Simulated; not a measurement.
# AlNH2 (triplet): PBE, r2SCAN, PBE0, B3LYP, wB97M-V, B2PLYP over vertical spin and charge gaps, cc-pVTZ, part 2 of 3

Gaussian basis; cc-pVTZ, all electrons in the functionals, frozen cores in the correlation of double hybrids and RPA. The steps go on from the part before.

## 16. PBE0, charge 1, quartet

The input, in.yaml:

```yaml
crystal:
  periodic: [false, false, false]
  atoms:
    - {symbol: Al, position_ang: [0.000000, 0.000000, 0.686473]}
    - {symbol: N, position_ang: [0.000000, 0.000000, -1.084932]}
    - {symbol: H, position_ang: [0.000000, 0.833405, -1.649784]}
    - {symbol: H, position_ang: [0.000000, -0.833405, -1.649784]}
basis:
  gaussian: {orbitals: cc-pVTZ}
total_charge: 1
magnetization: {spin_polarized: true, initial_magnetization: 3}
hamiltonian: {xc: {name: PBE0}}
output: {forces: true, orbitals: {seedname: orbitals}}
```

The run is started by

```sh
$ dft run in.yaml --threads 2 --pin off --events-out ev --progress --plain --max-ram 16896MiB --backend cuda --devices 0, --max-vram 18GiB
```

Standard output, shortened:

```text
Functional definition: PBE0
  name "PBE0"
  cite "Adamo & Barone, J. Chem. Phys. 110, 6158 (1999) doi:10.1063/1.478522"
  cite "Perdew, Burke & Ernzerhof, Phys. Rev. Lett. 77, 3865 (1996) doi:10.1103/PhysRevLett.77.3865"
  parent pbe
[...]
583 factors; their error is unknown
[...]
mean field -8103.34342717 eV, -297.7923783052 hartree, gradient 1.3e-5 eV, S^2 3.753102; 1 other end points of the search recorded, 0 dependent functions left out
[...]
Total energy: -8103.34345548 eV, -297.7923793455 hartree
Atom 0 at     0.000000     0.000000     0.686473 Å, force    -0.000000     0.000000     4.031489 eV/Å
Atom 1 at     0.000000     0.000000    -1.084932 Å, force     0.000000     0.000000    -2.701651 eV/Å
Atom 2 at     0.000000     0.833405    -1.649784 Å, force    -0.000000     0.605907    -0.664919 eV/Å
Atom 3 at     0.000000    -0.833405    -1.649784 Å, force     0.000000    -0.605907    -0.664919 eV/Å
Dipole moment:     0.000000     0.000000    -0.504847 e Å
```

It took 3.3 s on 1 × H100 (card shared with other runs) with 2 threads of AMD EPYC 7R13, shared host; peak host memory 0.82 GiB.

From the report: ⟨S²⟩ of the determinant 3.753 (pure quartet: 3.75).

From charge 0, triplet: +9.910 eV.

Orbitals, density, ELF and potential are computed afterwards from the orbital file.

Frontier orbitals at PBE0/cc-pVTZ (alpha spin), with the share of their density that lies nearest to each atom:

```csv
orbital,energy (eV),lies on
HOMO,-9.74,Al1 85 %
LUMO,-7.35,Al1 88 %; N2 9 %
```

ELF in a plane through or near 4 of the atoms.

Ten even steps from '0' (0.00) to '9' (1.00):
```
0000000000000000000000000000
0000000000000000000000000000
0000000000000000134543200000
0000000000000000368887520000
0000000001220001489999963000
0000000014674101489999984100
0000000158999611379999986200
0000000268999843344568985200
0000000136999777312312564100
0000000014687478437651353100
0000000014686278437761343100
0000000136999877314422564100
0000000269999843344579985200
0000000158999611379999986200
0000000014774101489999985100
0000000000110001489999963000
0000000000000000368887520000
0000000000000000134543100000
0000000000000000000000000000
0000000000000000000000000000
```
The map spans 8.4 Å across and 6.9 Å up, centred on the molecule. Atoms in the plane (x, y in Å): Al1 (1.6, 0.0), N2 (-0.2, 0.0), H3 (-0.7, 0.8), H4 (-0.7, -0.8).

On the surface of density 0.002 e/bohr³ the electrostatic potential runs from 4.30 to 8.66 V.

The spin density lies nearest to Al1 59 %; N2 32 %.

## 17. B3LYP, charge 0, triplet

in.yaml: that of step 16 with these lines changed.

```diff
@@ -9,5 +9,3 @@
   gaussian: {orbitals: cc-pVTZ}
-total_charge: 1
-magnetization: {spin_polarized: true, initial_magnetization: 3}
-hamiltonian: {xc: {name: PBE0}}
-output: {forces: true, orbitals: {seedname: orbitals}}
+magnetization: {spin_polarized: true, initial_magnetization: 2}
+hamiltonian: {xc: {name: B3LYP}}
```

Same command.

Standard output, shortened:

```text
Functional definition: B3LYP
  name "B3LYP"
  cite "Stephens, Devlin, Chabalowski & Frisch, J. Phys. Chem. 98, 11623 (1994) doi:10.1021/j100096a001"
  cite "Becke, Phys. Rev. A 38, 3098 (1988) doi:10.1103/PhysRevA.38.3098"
  cite "Lee, Yang & Parr, Phys. Rev. B 37, 785 (1988) doi:10.1103/PhysRevB.37.785"
  cite "Vosko, Wilk & Nusair, Can. J. Phys. 58, 1200 (1980) doi:10.1139/p80-159"
[...]
580 factors; their error is unknown
[...]
mean field -8118.64048787 eV, -298.3545349170 hartree, gradient 3.0e-5 eV, S^2 2.001898; 1 other end points of the search recorded, 0 dependent functions left out
reference -8118.64066954 eV, -298.3545415932 hartree; 12, 10 occupied and 80, 82 virtual orbitals, 580 factors
Total energy: -8118.64066954 eV, -298.3545415932 hartree
```

It took 1.7 s on 1 × H100 (card shared with other runs) with 2 threads of AMD EPYC 7R13, shared host; peak host memory 0.81 GiB.

From the report: ⟨S²⟩ of the determinant 2.002 (pure triplet: 2.00).

## 18. B3LYP, charge 0, singlet

in.yaml: that of step 17 with these lines changed.

```diff
@@ -9,3 +9,3 @@
   gaussian: {orbitals: cc-pVTZ}
-magnetization: {spin_polarized: true, initial_magnetization: 2}
+magnetization: {spin_polarized: true, initial_magnetization: 0}
 hamiltonian: {xc: {name: B3LYP}}
```

The run is started by

```sh
$ dft run in.yaml --threads 1 --pin off --events-out ev --progress --plain --max-ram 2816MiB --backend cpu
```

Standard output, shortened:

```text
Functional definition: B3LYP
  name "B3LYP"
  cite "Stephens, Devlin, Chabalowski & Frisch, J. Phys. Chem. 98, 11623 (1994) doi:10.1021/j100096a001"
  cite "Becke, Phys. Rev. A 38, 3098 (1988) doi:10.1103/PhysRevA.38.3098"
  cite "Lee, Yang & Parr, Phys. Rev. B 37, 785 (1988) doi:10.1103/PhysRevB.37.785"
  cite "Vosko, Wilk & Nusair, Can. J. Phys. 58, 1200 (1980) doi:10.1139/p80-159"
[...]
580 factors; their error is unknown
[...]
mean field -8121.22921374 eV, -298.4496688379 hartree, gradient 4.4e-5 eV, S^2 0.000000; 0 other end points of the search recorded, 0 dependent functions left out
reference -8121.22939508 eV, -298.4496755020 hartree; 11, 11 occupied and 81, 81 virtual orbitals, 580 factors
Total energy: -8121.22939508 eV, -298.4496755020 hartree
```

Wall time 1.4 s (1 thread of AMD EPYC 7R13, shared host).

From the report: ⟨S²⟩ of the determinant 0.000 (pure singlet: 0.00).

From charge 0, triplet: -2.589 eV.

## 19. B3LYP, charge 0, quintet

in.yaml: that of step 18 with these lines changed.

```diff
@@ -9,3 +9,3 @@
   gaussian: {orbitals: cc-pVTZ}
-magnetization: {spin_polarized: true, initial_magnetization: 0}
+magnetization: {spin_polarized: true, initial_magnetization: 4}
 hamiltonian: {xc: {name: B3LYP}}
```

The run is started by

```sh
$ dft run in.yaml --threads 2 --pin off --events-out ev --progress --plain --max-ram 16896MiB --backend cuda --devices 0, --max-vram 18GiB
```

Standard output, shortened:

```text
Functional definition: B3LYP
  name "B3LYP"
  cite "Stephens, Devlin, Chabalowski & Frisch, J. Phys. Chem. 98, 11623 (1994) doi:10.1021/j100096a001"
  cite "Becke, Phys. Rev. A 38, 3098 (1988) doi:10.1103/PhysRevA.38.3098"
  cite "Lee, Yang & Parr, Phys. Rev. B 37, 785 (1988) doi:10.1103/PhysRevB.37.785"
  cite "Vosko, Wilk & Nusair, Can. J. Phys. 58, 1200 (1980) doi:10.1139/p80-159"
[...]
580 factors; their error is unknown
[...]
mean field -8113.84867360 eV, -298.1784389906 hartree, gradient 1.9e-5 eV, S^2 6.002881; 2 other end points of the search recorded, 0 dependent functions left out
reference -8113.84886705 eV, -298.1784460997 hartree; 13, 9 occupied and 79, 83 virtual orbitals, 580 factors
Total energy: -8113.84886705 eV, -298.1784460997 hartree
```

It took 3.2 s on 1 × H100 (card shared with other runs) with 2 threads of AMD EPYC 7R13, shared host; peak host memory 0.81 GiB.

From the report: ⟨S²⟩ of the determinant 6.003 (pure quintet: 6.00).

From charge 0, triplet: +4.792 eV.

## 20. B3LYP, charge 1, doublet

in.yaml: that of step 19 with these lines changed.

```diff
@@ -9,3 +9,4 @@
   gaussian: {orbitals: cc-pVTZ}
-magnetization: {spin_polarized: true, initial_magnetization: 4}
+total_charge: 1
+magnetization: {spin_polarized: true, initial_magnetization: 1}
 hamiltonian: {xc: {name: B3LYP}}
```

Same command.

Standard output, shortened:

```text
Functional definition: B3LYP
  name "B3LYP"
  cite "Stephens, Devlin, Chabalowski & Frisch, J. Phys. Chem. 98, 11623 (1994) doi:10.1021/j100096a001"
  cite "Becke, Phys. Rev. A 38, 3098 (1988) doi:10.1103/PhysRevA.38.3098"
  cite "Lee, Yang & Parr, Phys. Rev. B 37, 785 (1988) doi:10.1103/PhysRevB.37.785"
  cite "Vosko, Wilk & Nusair, Can. J. Phys. 58, 1200 (1980) doi:10.1139/p80-159"
[...]
580 factors; their error is unknown
[...]
mean field -8112.79634183 eV, -298.1397665115 hartree, gradient 2.8e-5 eV, S^2 0.752213; 1 other end points of the search recorded, 0 dependent functions left out
reference -8112.79653556 eV, -298.1397736310 hartree; 11, 10 occupied and 81, 82 virtual orbitals, 580 factors
Total energy: -8112.79653556 eV, -298.1397736310 hartree
```

Run time: 3.1 s. Hardware: 1 × H100 (card shared with other runs) with 2 threads of AMD EPYC 7R13, shared host; peak host memory 0.8 GiB.

From the report: ⟨S²⟩ of the determinant 0.752 (pure doublet: 0.75).

From charge 0, triplet: +5.844 eV.

## 21. B3LYP, charge 1, quartet

in.yaml: that of step 20 with these lines changed.

```diff
@@ -10,3 +10,3 @@
 total_charge: 1
-magnetization: {spin_polarized: true, initial_magnetization: 1}
+magnetization: {spin_polarized: true, initial_magnetization: 3}
 hamiltonian: {xc: {name: B3LYP}}
```

Launched as before.

Standard output, shortened:

```text
Functional definition: B3LYP
  name "B3LYP"
  cite "Stephens, Devlin, Chabalowski & Frisch, J. Phys. Chem. 98, 11623 (1994) doi:10.1021/j100096a001"
  cite "Becke, Phys. Rev. A 38, 3098 (1988) doi:10.1103/PhysRevA.38.3098"
  cite "Lee, Yang & Parr, Phys. Rev. B 37, 785 (1988) doi:10.1103/PhysRevB.37.785"
  cite "Vosko, Wilk & Nusair, Can. J. Phys. 58, 1200 (1980) doi:10.1139/p80-159"
[...]
580 factors; their error is unknown
[...]
mean field -8108.62283275 eV, -297.9863928817 hartree, gradient 1.7e-5 eV, S^2 3.752757; 1 other end points of the search recorded, 0 dependent functions left out
reference -8108.62302515 eV, -297.9863999521 hartree; 12, 9 occupied and 80, 83 virtual orbitals, 580 factors
Total energy: -8108.62302515 eV, -297.9863999521 hartree
```

Run time: 2.1 s. Hardware: 1 × H100 (card shared with other runs) with 2 threads of AMD EPYC 7R13, shared host; peak host memory 0.81 GiB.

From the report: ⟨S²⟩ of the determinant 3.753 (pure quartet: 3.75).

From charge 0, triplet: +10.018 eV.

## 22. wB97M-V, charge 0, triplet

in.yaml: that of step 21 with these lines changed.

```diff
@@ -9,4 +9,4 @@
   gaussian: {orbitals: cc-pVTZ}
-total_charge: 1
-magnetization: {spin_polarized: true, initial_magnetization: 3}
-hamiltonian: {xc: {name: B3LYP}}
+magnetization: {spin_polarized: true, initial_magnetization: 2}
+hamiltonian: {xc: {name: wB97M-V}}
+output: {orbitals: {seedname: orbitals}}
```

The command is unchanged.

Standard output, shortened:

```text
Functional definition: wB97M-V
  name "wB97M-V"
  cite "Mardirossian & Head-Gordon, J. Chem. Phys. 144, 214110 (2016) doi:10.1063/1.4952647"
  cite "Becke, J. Chem. Phys. 107, 8554 (1997) doi:10.1063/1.475007"
  cite "Vydrov & Van Voorhis, J. Chem. Phys. 133, 244103 (2010) doi:10.1063/1.3521275"
  # Of w^i u^j: cxij and so on, Table III.
[...]
  gx(w, u) = 1 - cx + cx01*u + cx10*w
[...]
      + integral(e_c_pw_mod_opposite_spin*gos(b97_w_opposite, b97_u_opposite)) + vv10(b, c)
568 factors; their error is unknown
132 factors; integrals over basis functions are off by at most 8.5e-5 eV
[...]
mean field -8116.70479425 eV, -298.2833994886 hartree, gradient 2.6e-5 eV, S^2 2.001637; 1 other end points of the search recorded, 0 dependent functions left out
reference -8116.70482948 eV, -298.2834007834 hartree; 12, 10 occupied and 80, 82 virtual orbitals, 568 factors
Total energy: -8116.70482948 eV, -298.2834007834 hartree
```

It took 3.3 s on 1 × H100 (card shared with other runs) with 2 threads of AMD EPYC 7R13, shared host; peak host memory 0.87 GiB.

From the report: ⟨S²⟩ of the determinant 2.002 (pure triplet: 2.00).

## 23. wB97M-V, charge 0, singlet

in.yaml: that of step 22 with these lines changed.

```diff
@@ -9,3 +9,3 @@
   gaussian: {orbitals: cc-pVTZ}
-magnetization: {spin_polarized: true, initial_magnetization: 2}
+magnetization: {spin_polarized: true, initial_magnetization: 0}
 hamiltonian: {xc: {name: wB97M-V}}
```

The run is started by

```sh
$ dft run in.yaml --threads 1 --pin off --events-out ev --progress --plain --max-ram 2816MiB --backend cpu
```

Standard output, shortened:

```text
Functional definition: wB97M-V
  name "wB97M-V"
  cite "Mardirossian & Head-Gordon, J. Chem. Phys. 144, 214110 (2016) doi:10.1063/1.4952647"
  cite "Becke, J. Chem. Phys. 107, 8554 (1997) doi:10.1063/1.475007"
  cite "Vydrov & Van Voorhis, J. Chem. Phys. 133, 244103 (2010) doi:10.1063/1.3521275"
  # Of w^i u^j: cxij and so on, Table III.
[...]
  gx(w, u) = 1 - cx + cx01*u + cx10*w
[...]
      + integral(e_c_pw_mod_opposite_spin*gos(b97_w_opposite, b97_u_opposite)) + vv10(b, c)
568 factors; their error is unknown
132 factors; integrals over basis functions are off by at most 8.5e-5 eV
[...]
mean field -8119.57760955 eV, -298.3889735036 hartree, gradient 1.6e-5 eV, S^2 0.000000; 0 other end points of the search recorded, 0 dependent functions left out
reference -8119.57764539 eV, -298.3889748206 hartree; 11, 11 occupied and 81, 81 virtual orbitals, 568 factors
Total energy: -8119.57764539 eV, -298.3889748206 hartree
```

Run time: 4.9 s. Hardware: 1 thread of AMD EPYC 7R13, shared host; peak memory 0.28 GiB.

From the report: ⟨S²⟩ of the determinant 0.000 (pure singlet: 0.00).

From charge 0, triplet: -2.873 eV.

## 24. wB97M-V, charge 0, quintet

in.yaml: that of step 23 with these lines changed.

```diff
@@ -9,4 +9,4 @@
   gaussian: {orbitals: cc-pVTZ}
-magnetization: {spin_polarized: true, initial_magnetization: 0}
+magnetization: {spin_polarized: true, initial_magnetization: 4}
 hamiltonian: {xc: {name: wB97M-V}}
-output: {orbitals: {seedname: orbitals}}
+output: {forces: true, orbitals: {seedname: orbitals}}
```

The run is started by

```sh
$ dft run in.yaml --threads 2 --pin off --events-out ev --progress --plain --max-ram 16896MiB --backend cuda --devices 0, --max-vram 18GiB
```

Standard output:

```text
Functional definition: wB97M-V
  name "wB97M-V"
  cite "Mardirossian & Head-Gordon, J. Chem. Phys. 144, 214110 (2016) doi:10.1063/1.4952647"
  cite "Becke, J. Chem. Phys. 107, 8554 (1997) doi:10.1063/1.475007"
  cite "Vydrov & Van Voorhis, J. Chem. Phys. 133, 244103 (2010) doi:10.1063/1.3521275"
  # Of w^i u^j: cxij and so on, Table III.
  parameter omega = 0.3/bohr
  parameter cx = 0.15
  parameter cx01 = 1.007
  parameter cx10 = 0.259
  parameter css00 = 0.443
  parameter css04 = -1.437
  parameter css10 = -4.535
  parameter css20 = -3.390
  parameter css43 = 4.278
  parameter cos00 = 1.000
  parameter cos10 = 1.358
  parameter cos20 = 2.924
  parameter cos21 = -8.812
  parameter cos60 = -1.390
  parameter cos61 = 9.142
  parameter b = 6.0
  parameter c = 0.01
  gx(w, u) = 1 - cx + cx01*u + cx10*w
  gss(w, u) = css00 + css04*u^4 + css10*w + css20*w^2 + css43*w^4*u^3
  gos(w, u) = cos00 + cos10*w + (cos20 + cos21*u)*w^2 + (cos60 + cos61*u)*w^6
  exchange = spin_sum(e_x_unif_sr(omega)*gx(b97_w, b97_u_x)) + cx*exact_x_sr(omega) + exact_x_lr(omega)
  correlation = spin_sum(e_c_pw_mod_same_spin*gss(b97_w, b97_u_same))
      + integral(e_c_pw_mod_opposite_spin*gos(b97_w_opposite, b97_u_opposite)) + vv10(b, c)
568 factors; their error is unknown
132 factors; integrals over basis functions are off by at most 8.5e-5 eV
mean field evaluation 1: about -8108.5136 eV, gradient 2.0e1 eV
mean field evaluation 2: about -8109.3539 eV, gradient 1.6e1 eV
mean field evaluation 4: about -8110.4217 eV, gradient 5.9e-1 eV
mean field evaluation 8: about -8110.4448 eV, gradient 6.9e-2 eV
mean field evaluation 16: about -8110.4503 eV, gradient 6.2e-4 eV
mean field evaluation 32: about -8110.4429 eV, gradient 1.2e-1 eV
mean field -8111.81708954 eV, -298.1037796535 hartree, gradient 2.8e-5 eV, S^2 6.002676; 4 other end points of the search recorded, 0 dependent functions left out
the calculation of the forces begins
reference -8111.81712417 eV, -298.1037809261 hartree; 13, 9 occupied and 79, 83 virtual orbitals, 568 factors
Total energy: -8111.81712417 eV, -298.1037809261 hartree
Atom 0 at     0.000000     0.000000     0.686473 Å, force    -0.000000     0.000000     4.979215 eV/Å
Atom 1 at     0.000000     0.000000    -1.084932 Å, force    -0.000000    -0.000000    -4.125781 eV/Å
Atom 2 at     0.000000     0.833405    -1.649784 Å, force     0.000000     0.326869    -0.426717 eV/Å
Atom 3 at     0.000000    -0.833405    -1.649784 Å, force     0.000000    -0.326869    -0.426717 eV/Å
Dipole moment:    -0.000000    -0.000000    -1.189354 e Å
```

It took 14 s on 1 × H100 (card shared with other runs) with 2 threads of AMD EPYC 7R13, shared host; peak host memory 0.85 GiB.

From the report: ⟨S²⟩ of the determinant 6.003 (pure quintet: 6.00).

From charge 0, triplet: +4.888 eV.

## 25. wB97M-V, charge 1, doublet

in.yaml: that of step 24 with these lines changed.

```diff
@@ -9,4 +9,5 @@
   gaussian: {orbitals: cc-pVTZ}
-magnetization: {spin_polarized: true, initial_magnetization: 4}
+total_charge: 1
+magnetization: {spin_polarized: true, initial_magnetization: 1}
 hamiltonian: {xc: {name: wB97M-V}}
-output: {forces: true, orbitals: {seedname: orbitals}}
+output: {orbitals: {seedname: orbitals}}
```

Launched as before.

Standard output, shortened:

```text
Functional definition: wB97M-V
  name "wB97M-V"
  cite "Mardirossian & Head-Gordon, J. Chem. Phys. 144, 214110 (2016) doi:10.1063/1.4952647"
  cite "Becke, J. Chem. Phys. 107, 8554 (1997) doi:10.1063/1.475007"
  cite "Vydrov & Van Voorhis, J. Chem. Phys. 133, 244103 (2010) doi:10.1063/1.3521275"
  # Of w^i u^j: cxij and so on, Table III.
[...]
  gx(w, u) = 1 - cx + cx01*u + cx10*w
[...]
      + integral(e_c_pw_mod_opposite_spin*gos(b97_w_opposite, b97_u_opposite)) + vv10(b, c)
568 factors; their error is unknown
132 factors; integrals over basis functions are off by at most 8.5e-5 eV
[...]
mean field -8111.14750244 eV, -298.0791727816 hartree, gradient 4.5e-5 eV, S^2 0.751815; 1 other end points of the search recorded, 0 dependent functions left out
reference -8111.14754067 eV, -298.0791741864 hartree; 11, 10 occupied and 81, 82 virtual orbitals, 568 factors
Total energy: -8111.14754067 eV, -298.0791741864 hartree
```

Run time: 4.7 s. Hardware: 1 × H100 (card shared with other runs) with 2 threads of AMD EPYC 7R13, shared host; peak host memory 0.87 GiB.

From the report: ⟨S²⟩ of the determinant 0.752 (pure doublet: 0.75).

From charge 0, triplet: +5.557 eV.

## 26. wB97M-V, charge 1, quartet

in.yaml: that of step 25 with these lines changed.

```diff
@@ -10,4 +10,4 @@
 total_charge: 1
-magnetization: {spin_polarized: true, initial_magnetization: 1}
+magnetization: {spin_polarized: true, initial_magnetization: 3}
 hamiltonian: {xc: {name: wB97M-V}}
-output: {orbitals: {seedname: orbitals}}
+output: {forces: true, orbitals: {seedname: orbitals}}
```

Launched as before.

Standard output:

```text
Functional definition: wB97M-V
  name "wB97M-V"
  cite "Mardirossian & Head-Gordon, J. Chem. Phys. 144, 214110 (2016) doi:10.1063/1.4952647"
  cite "Becke, J. Chem. Phys. 107, 8554 (1997) doi:10.1063/1.475007"
  cite "Vydrov & Van Voorhis, J. Chem. Phys. 133, 244103 (2010) doi:10.1063/1.3521275"
  # Of w^i u^j: cxij and so on, Table III.
  parameter omega = 0.3/bohr
  parameter cx = 0.15
  parameter cx01 = 1.007
  parameter cx10 = 0.259
  parameter css00 = 0.443
  parameter css04 = -1.437
  parameter css10 = -4.535
  parameter css20 = -3.390
  parameter css43 = 4.278
  parameter cos00 = 1.000
  parameter cos10 = 1.358
  parameter cos20 = 2.924
  parameter cos21 = -8.812
  parameter cos60 = -1.390
  parameter cos61 = 9.142
  parameter b = 6.0
  parameter c = 0.01
  gx(w, u) = 1 - cx + cx01*u + cx10*w
  gss(w, u) = css00 + css04*u^4 + css10*w + css20*w^2 + css43*w^4*u^3
  gos(w, u) = cos00 + cos10*w + (cos20 + cos21*u)*w^2 + (cos60 + cos61*u)*w^6
  exchange = spin_sum(e_x_unif_sr(omega)*gx(b97_w, b97_u_x)) + cx*exact_x_sr(omega) + exact_x_lr(omega)
  correlation = spin_sum(e_c_pw_mod_same_spin*gss(b97_w, b97_u_same))
      + integral(e_c_pw_mod_opposite_spin*gos(b97_w_opposite, b97_u_opposite)) + vv10(b, c)
568 factors; their error is unknown
132 factors; integrals over basis functions are off by at most 8.5e-5 eV
mean field evaluation 1: about -8093.9878 eV, gradient 4.7e1 eV
mean field evaluation 2: about -8094.2239 eV, gradient 5.0e1 eV
mean field evaluation 4: about -8106.7194 eV, gradient 1.2e0 eV
mean field evaluation 8: about -8106.7404 eV, gradient 3.4e-2 eV
mean field evaluation 16: about -8106.7456 eV, gradient 2.4e-5 eV
mean field evaluation 32: about -8104.4125 eV, gradient 1.6e0 eV
mean field -8106.74560199 eV, -297.9174059236 hartree, gradient 2.0e-6 eV, S^2 3.752668; 3 other end points of the search recorded, 0 dependent functions left out
the calculation of the forces begins
reference -8106.74563811 eV, -297.9174072510 hartree; 12, 9 occupied and 80, 83 virtual orbitals, 568 factors
Total energy: -8106.74563811 eV, -297.9174072510 hartree
Atom 0 at     0.000000     0.000000     0.686473 Å, force    -0.000000     0.000000     4.080145 eV/Å
Atom 1 at     0.000000     0.000000    -1.084932 Å, force     0.000000    -0.000000    -2.821769 eV/Å
Atom 2 at     0.000000     0.833405    -1.649784 Å, force    -0.000000     0.559846    -0.629188 eV/Å
Atom 3 at     0.000000    -0.833405    -1.649784 Å, force    -0.000000    -0.559846    -0.629188 eV/Å
Dipole moment:     0.000000     0.000000    -0.495993 e Å
```

Wall time 7 s (1 × H100 (card shared with other runs) with 2 threads of AMD EPYC 7R13, shared host); peak host memory 0.87 GiB.

From the report: ⟨S²⟩ of the determinant 3.753 (pure quartet: 3.75).

From charge 0, triplet: +9.959 eV.

[end of part 2 of 3]
